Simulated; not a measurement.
With plane-wave PAW r²SCAN, HfO2 in the monoclinic phase (P2_1/c; Hf on 4e, O on 4e, O on 4e) relaxes to a = 5.115 Å, b = 5.181 Å, c = 5.298 Å, β = 99.5°. Its formation energy from the elements is -3.77 eV/atom, with no fitted shifts.

The Kohn–Sham gap is 4.60 eV (indirect).

Measured, for comparison: gap (eV) 5.70 [temperature not stated; as given in Kamal Choudhary, Qin Zhang, Andrew C.E. Reid et al., Scientific Data (2018), arXiv:1804.01032] against 4.60 (no spin–orbit coupling). The calculation is for a static lattice.

Symmetry was held in the r²SCAN relaxation. The run is not spin-polarised. The references are the lowest solids computed at this level, not always the standard phases (solids in place of the gases). Scalar-relativistic: spin–orbit coupling is off unless named, which matters more the heavier the elements.

Potentials: the earlier of the program's two PAW sets. The files were generated under PBE; for other functionals the program regenerates the frozen cores, and for LDA and PBEsol the local potential too.
